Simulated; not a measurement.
System: cubic perovskite KTaO₃. Method: HSE06 (plane waves, PAW).

Run with plane-wave cutoff 520 eV, 6×6×6 k mesh, scalar-relativistic PAW data made under PBE.

Computed at the level's own relaxed cell.

```xyz
5
Lattice="3.9862 0.0000 0.0000 0.0000 3.9862 0.0000 0.0000 0.0000 3.9862" Properties=species:S:1:pos:R:3 pbc="T T T"
K      0.0000     0.0000     0.0000
Ta     1.9931     1.9931     1.9931
O      1.9931     0.0000     1.9931
O      0.0000     1.9931     1.9931
O      1.9931     1.9931     0.0000
```

**Question.** Give the elastic tensor (Voigt notation, GPa, ions relaxed, in the Cartesian axes of the cell as printed).

**Answer.** 
```
  465.6    85.1    85.1     0.0     0.0     0.0
   85.1   465.6    85.1     0.0     0.0     0.0
   85.1    85.1   465.6     0.0     0.0     0.0
    0.0     0.0     0.0   109.5     0.0     0.0
    0.0     0.0     0.0     0.0   109.5     0.0
    0.0     0.0     0.0     0.0     0.0   109.5
```

Measured, for comparison: elastic constant C11 431 GPa, elastic constant C12 103 GPa, elastic constant C44 109 GPa (temperature not stated, no zero-point or thermal correction; as tabulated in arXiv:2111.11352). Computed (rounded) less measured: elastic constant C11 +8 %, elastic constant C12 -17 %, elastic constant C44 within 1 %. A static lattice is as a rule a little smaller and stiffer than an uncorrected measurement, which can account for part of the excess in C11, but not for the low C12.

Spin–orbit coupling is not included.

The computed numbers hold no vibrational or temperature effects.
